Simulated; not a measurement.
With DFT-r²SCAN with PAW potentials, GaS in the hexagonal phase (P6_3/mmc; Ga on 4f, S on 4f) relaxes to a = 3.595 Å, c = 16.127 Å. Ga has 3 nearest neighbours from 2.33 Å (trigonal pyramidal); S has 3 nearest neighbours from 2.33 Å (trigonal pyramidal). Against the elements it lies at -778 meV/atom, with no fitted shifts.

The Kohn–Sham gap is 2.12 eV (indirect). The valence maximum lies at Γ and the conduction minimum at M (3 equivalent valleys).

Measured, for comparison: gap (eV) 2.50 [compiled measured gap; temperature not stated; as given in Manish Kothakonda, Aaron D. Kaplan, Eric B. Isaacs et al., ACS Materials Au (2022), arXiv:2208.02841] against 2.12 (no spin–orbit coupling). The calculation is for a static lattice.

The r²SCAN relaxation kept the symmetry of its start. A crystal of weakly bound layers computed without a dispersion correction: the cell and the soft elastic constants depend strongly on that. The references are the lowest solids computed at this level, not always the standard phases. Scalar-relativistic: spin–orbit coupling is off unless named, which matters more the heavier the elements.

Potentials: the earlier of the program's two PAW sets. The files were generated under PBE; for other functionals the program regenerates the frozen cores, and for LDA and PBEsol the local potential too.
